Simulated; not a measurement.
System: C$_{2}$H$_{6}$OS, charge 0, singlet. C2H6OS (methylsulfinylmethane, SMILES CS(C)=O).
B3LYP-D3(BJ)/def2-TZVP minimum from the program:
```xyz
10

S      0.0001     0.2316    -0.4434
O     -0.0091     1.4791     0.3687
C      1.3569    -0.7945     0.1950
C     -1.3493    -0.8091     0.1868
H      1.2528    -0.8869     1.2761
H     -2.2783    -0.2983    -0.0600
H      1.3433    -1.7716    -0.2883
H      2.2817    -0.2736    -0.0462
H     -1.3222    -1.7861    -0.2964
H     -1.2508    -0.9004     1.2685
```
Charge 0, spin multiplicity 1.

Total energies in hartree. Open shells are spin-unrestricted; no spin-orbit coupling. Cores are frozen in correlated methods. No relativity. Where a partner has so few electrons that a lower coupled-cluster level is exact, that level stands in.

| species | HF/cc-pV(T+d)Z | CCSD(T)/cc-pV(T+d)Z | HF/cc-pV(Q+d)Z | CCSD(T)/cc-pV(Q+d)Z | CCSD(T)/cc-pV(D+d)Z | CCSDT(Q)/cc-pV(D+d)Z |
|---|---|---|---|---|---|---|
| 1: C2H6OS (methylsulfinylmethane, SMILES CS(C)=O) | -551.65800 | -552.50880 | -551.67526 | -552.58022 | -552.25723 | -552.26005 |
| 2: S (triplet) | -397.50938 | -397.65444 | -397.51264 | -397.66785 | -397.60412 | -397.60456 |
| 3: O (triplet) | -74.81176 | -74.97396 | -74.81729 | -74.99357 | -74.90995 | -74.91013 |
| 4: C (triplet) | -37.69157 | -37.78076 | -37.69331 | -37.78654 | -37.76038 | -37.76071 |
| 5: H (doublet) | -0.49981 | -0.49981 | -0.49995 | -0.49995 | -0.49928 | -0.49928 |

Task: Work out the enthalpy of formation at 298 K (by atomisation, with harmonic B3LYP-D3(BJ) thermal terms and the atoms' measured values of the G2/97 table; no spin-orbit terms) in kcal/mol: take Hartree-Fock from cc-pV(Q+d)Z, extrapolate the CCSD(T) correlation energy as X^-3 (X = 3, 4), and add CCSDT(Q) - CCSD(T) in cc-pV(D+d)Z. The further terms named in the bracket sum to +1.30598 hartree. 1 hartree = 627.51 kcal/mol.

Result: 
Species 1: correlation (64·(-0.90496) - 27·(-0.85080))/37 = -0.94448; step -0.00282; E1 = -551.67526 + (-0.94448) + (-0.00282) = -552.62256
Species 2: correlation (64·(-0.15521) - 27·(-0.14506))/37 = -0.16262; step -0.00044; E2 = -397.51264 + (-0.16262) + (-0.00044) = -397.67570
Species 3: correlation (64·(-0.17628) - 27·(-0.16220))/37 = -0.18655; step -0.00018; E3 = -74.81729 + (-0.18655) + (-0.00018) = -75.00402
Species 4: correlation (64·(-0.09323) - 27·(-0.08919))/37 = -0.09618; step -0.00033; E4 = -37.69331 + (-0.09618) + (-0.00033) = -37.78982
Species 5: correlation (64·(0.00000) - 27·(0.00000))/37 = 0.00000; step +0.00000; E5 = -0.49995 + (0.00000) + (+0.00000) = -0.49995
+1·E1 -1·E2 -1·E3 -2·E4 -6·E5 +1.30598 = -0.05752 hartree = -36.1 kcal/mol. Measured: -36.2 kcal/mol, -151.5 kJ/mol (G2/97 table in ASE (Curtiss et al.)); atomic spin-orbit terms, which the calculations lack, would raise the computed values. The composite differs from it by +0.1 kcal/mol; core, relativistic and spin-orbit terms are not in it.
